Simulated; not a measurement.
# SiNH (singlet): one geometry, many settings at distance N2–H3 = 1.000 Å, part 2 of 2

Gaussian basis; the settings change from run to run.

**8. MP2 on UHF/6-31G**

in.yaml reads:

```yaml
crystal:
  periodic: [false, false, false]
  atoms:
    - {symbol: Si, position_ang: [0.000000, 0.000000, -1.363630]}
    - {symbol: N, position_ang: [0.000000, 0.000000, 0.182007]}
    - {symbol: H, position_ang: [0.000000, 0.000000, 1.181623]}
basis:
  gaussian: {orbitals: 6-31G, fitting: {mean_field: def2-universal-jkfit}}
magnetization: {spin_polarized: true, initial_magnetization: 0}
correlation: {method: mp2, electrons: all}
scf: {lower_state_search: off}
```

The run is started by

```console
$ dft run in.yaml --threads 1 --pin off --events-out ev --progress --plain --max-ram 2393MiB
```

Standard output:

```text
Functional definition: HF
  name "HF"
  cite "Fock, Z. Phys. 61, 126 (1930) doi:10.1007/BF01340294"
  parent pbe
  exchange = exact_x
  correlation = 0
these checks for a lower state are left out or cut short: stability, starts, cluster_reference, orbital_swaps, neighbouring_geometries, increment
223 factors; integrals over basis functions are off by at most 2.1e-2 eV
mean field evaluation 1: about -9353.6209 eV, gradient 2.7e1 eV
mean field evaluation 2: about -9353.1710 eV, gradient 2.9e1 eV
mean field evaluation 4: about -9357.1210 eV, gradient 2.9e-1 eV
mean field -9357.12197228 eV, -343.8678899962 hartree, gradient 9.5e-7 eV, S^2 0.000000; 0 other end points of the search recorded, 0 dependent functions left out
reference -9357.12197228 eV, -343.8678899962 hartree; 11, 11 occupied and 13, 13 virtual orbitals, 223 factors
second order -4.89422934 eV of doubles, -0.00000000 eV of singles
Total energy: -9362.01620162 eV, -344.0477496069 hartree
Checks for a lower state left out: stability, starts, cluster_reference, orbital_swaps, neighbouring_geometries, increment
```

Run time: 0.09 s. Hardware: 1 thread of Arm Neoverse V1, shared host.

From the report: ⟨S²⟩ of the determinant 0.000 (pure singlet: 0.00).

**9. CCSD/STO-3G**

in.yaml reads:

```yaml
crystal:
  periodic: [false, false, false]
  atoms:
    - {symbol: Si, position_ang: [0.000000, 0.000000, -1.363630]}
    - {symbol: N, position_ang: [0.000000, 0.000000, 0.182007]}
    - {symbol: H, position_ang: [0.000000, 0.000000, 1.181623]}
basis:
  gaussian: {orbitals: STO-3G}
magnetization: {spin_polarized: false}
hamiltonian: {xc: {name: PBE}}
correlation: {method: ccsd, electrons: all}
```

Same command.

Standard output, shortened:

```text
Functional definition: PBE
  name "PBE"
  cite "Perdew, Burke & Ernzerhof, Phys. Rev. Lett. 77, 3865 (1996) doi:10.1103/PhysRevLett.77.3865"
  parent pbe
[...]
170 factors; integrals over basis functions are off by at most 2.9e-5 eV
[...]
mean field -9265.04492686 eV, -340.4841209891 hartree, gradient 4.0e-7 eV, S^2 0.000000; 1 other end points of the search recorded, 0 dependent functions left out
reference -9247.68285695 eV, -339.8460766885 hartree; 11, 11 occupied and 4, 4 virtual orbitals, 170 factors
second order -4.05827169 eV of doubles, -0.29665787 eV of singles
cycle   1  -3.44237952 eV  change    8.6e-1 eV  update   1.9e-1
[...]
cycle   9  -3.95678088 eV  change    6.9e-6 eV  update   2.6e-6
Total energy: -9251.63963784 eV, -339.9914857039 hartree
```

Run time: 0.48 s. Hardware: 1 thread of Arm Neoverse V1, shared host.

From the report: correlation -3.9568 eV; T1 0.009; largest double amplitude 0.13. The orbitals are Kohn-Sham ones, so correlation energy and T1 don't compare with those on Hartree-Fock orbitals.

**10. CCSDT on UHF/6-31G**

in.yaml reads:

```yaml
crystal:
  periodic: [false, false, false]
  atoms:
    - {symbol: Si, position_ang: [0.000000, 0.000000, -1.363630]}
    - {symbol: N, position_ang: [0.000000, 0.000000, 0.182007]}
    - {symbol: H, position_ang: [0.000000, 0.000000, 1.181623]}
basis:
  gaussian: {orbitals: 6-31G}
magnetization: {spin_polarized: true, initial_magnetization: 0}
correlation: {method: ccsdt, electrons: outside_noble_gas}
```

The command is unchanged.

Standard output, shortened:

```text
Functional definition: HF
  name "HF"
  cite "Fock, Z. Phys. 61, 126 (1930) doi:10.1007/BF01340294"
  parent pbe
[...]
503 factors; integrals over basis functions are off by at most 1.2e-7 eV
[...]
mean field -9357.12259153 eV, -343.8679127533 hartree, gradient 2.2e-6 eV, S^2 0.000000; 5 other end points of the search recorded, 0 dependent functions left out
6 core orbitals not correlated: weight in the atoms' cores, before any rotation towards them, 1.000 or more for the frozen orbitals, at most 0.000 for the correlated occupied ones
reference -9357.12259153 eV, -343.8679127533 hartree; 5, 5 occupied and 13, 13 virtual orbitals, 503 factors
second order -4.75631644 eV of doubles, -0.00000000 eV of singles
cycle   1  -4.50073618 eV  change    2.6e-1 eV  update   1.4e-1
[...]
cycle  14  -5.09985074 eV  change   -4.6e-7 eV  update   2.9e-7
Total energy: -9362.22244228 eV, -344.0553288113 hartree
```

Run time: 1.7 s. Hardware: 1 thread of Arm Neoverse V1, shared host.

From the report: ⟨S²⟩ of the determinant 0.000 (pure singlet: 0.00); correlation -5.0999 eV; T1 0.026; largest double amplitude 0.11.

**11. All runs side by side**

Where basis and cores are those of an earlier FCI/6-31G run (-9362.2452 eV), and the state is the same kind, the miss against it is given.

```csv
level,correlated,functions,energy (eV),from FCI (meV),time
"CASSCF(4,6)/STO-3G",,15,-9250.1044,,0.12 s
"NEVPT2(2,5)/6-31G",outside noble gas,24,-9361.8687,376.5,0.75 s
CCSD on RHF/def2-TZVP,all,74,-9371.8396,,1.4 s
"NEVPT2(10,7)/cc-pVDZ",outside noble gas,37,-9365.3603,,0.54 s
"MRCISD+Q(relaxed)(6,4)/6-31G (excited root 1 of an average)",valence,24,-9356.7523,,1.1 s
CCSD on RHF/6-31G,all,24,-9362.1157,,0.45 s
MP2 on UHF/6-31G,all,24,-9362.0162,,0.09 s
CCSD/STO-3G (on PBE orbitals),all,15,-9251.6396,,0.48 s
CCSDT on UHF/6-31G,outside noble gas,24,-9362.2224,22.7,1.7 s
```

**12. Results**

What follows sums up all 2 parts.

| quantity | value |
| --- | --- |
| runs | 9 |
| quickest | MP2 on UHF/6-31G, 0.09 s |
| slowest | CCSDT on UHF/6-31G, 1.7 s |

What this shows: Total energies in different bases, with other cores or another treatment of relativity can't be set against each other. CCSDT on UHF/6-31G took 18 times as long as MP2 on UHF/6-31G; the jobs differ in more than the method. Among the correlated runs with a miss given, it spans +23 to +376 meV.
